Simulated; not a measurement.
An input:

Input:
```yaml
crystal:
  lattice:
    - [0.0, 2.8916822142, 2.8916822142]
    - [2.8916822142, 0.0, 2.8916822142]
    - [2.8916822142, 2.8916822142, 0.0]
  atoms:
    - { symbol: Sr, position: [0.0, 0.0, 0.0] }
kpoints:
  mp_grid: { grid: [12, 12, 12] }
  band_path:
    path:
      - [[0.0, 0.0, 0.0], [0.5, 0.0, 0.5], [0.625, 0.25, 0.625]]  # Γ-X-U
      - [[0.375, 0.375, 0.75], [0.0, 0.0, 0.0], [0.5, 0.5, 0.5], [0.5, 0.25, 0.75], [0.5, 0.0, 0.5]]  # K-Γ-L-W-X
    npoints: 18
basis: { xc_grid: 2 }
hamiltonian:
  xc: lda
  pseudopotentials: { kind: paw }
scf:
  n_extra_bands: 8
  convergence: { dr2_threshold: 0.0000000001 }
  occupations: { method: gaussian, width: 0.1 }
checkpoint: { write: metal.run }
output:
  forces: true
  stress: true
  eigenvalues: true
  cutoff_correction: 700 eV
  dos:
    e_range: [-15.0, 12.0]
    de: 0.05
    nscf_kmesh: { grid: [19, 19, 19] }
    projected: { site_lists: { cell: [Sr] } }
```

Question: How many symmetry operations and irreducible k-points will the run report?

Answer: 48 operations, 72 of 1728 k-points.

Question: With a cutoff of 420 eV, how many plane waves at Γ?

Answer: 941.

It took around 10 core-seconds (rough) on shared server cores.

Space group Fm-3m (fcc (Cu type)). The cell was relaxed with LDA under the symmetry of its start. The volume lies 12 % below the measured one (static lattice; 0 K; as given in Gábor I. Csonka, John P. Perdew, Adrienn Ruzsinszky et al., Physical Review B (2009), arXiv:0903.4037).

Potentials: the later of the program's two PAW sets.

The program is a plane-wave DFT code.
